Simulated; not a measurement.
With r²SCAN (plane waves, PAW), PbO$_{2}$ in the rutile structure (P4_2/mnm) relaxes to a = 4.986 Å, c = 3.403 Å. Pb has 6 nearest neighbours from 2.17 Å (octahedral); O has 3 nearest neighbours from 2.17 Å (trigonal planar). Against the elements it lies at -0.94 eV/atom, with no fitted shifts.

Electronic character: metallic (no gap). Gap from r²SCAN with spin–orbit coupling: none (metallic).

The bulk modulus is 133 GPa. The relaxed-ion elastic constants in GPa are C11 = 152, C12 = 118, C13 = 125, C33 = 280, C44 = 48.0, C66 = 146. The elastic constants imply a Debye temperature near 322 K. The highest mode at Γ lies at 639 cm⁻¹. Bader charges are Pb +2.20, O -1.10 e.

Measured, for comparison: a (Å) 4.958 [room temperature; as given in Zenji Hiroi, Progress in Solid State Chemistry (2015), arXiv:1503.02262] against 4.986; c (Å) 3.388 [room temperature; as given in Zenji Hiroi, Progress in Solid State Chemistry (2015), arXiv:1503.02262] against 3.403; ΔH_f (eV/atom) -0.95 [room temperature; 298 K; as given in arXiv:1811.08952] against -0.94. The calculation is for a static lattice.

Symmetry was held in the r²SCAN relaxation; of distortions, only those at the zone centre were tested. A small band overlap can be real or an error of a semilocal functional. As this level gives no gap, shear constants depend on the k-mesh and smearing (Fermi–Dirac, 0.1 eV here). As this level gives no gap, phonon frequencies hold no LO–TO term and depend on the k-mesh and smearing (Fermi–Dirac, 0.1 eV here). The references are the lowest solids computed at this level, not always the standard phases (solids in place of the gases). Scalar-relativistic: spin–orbit coupling is off unless named, which matters more the heavier the elements.

Potentials: the later of the program's two PAW sets.
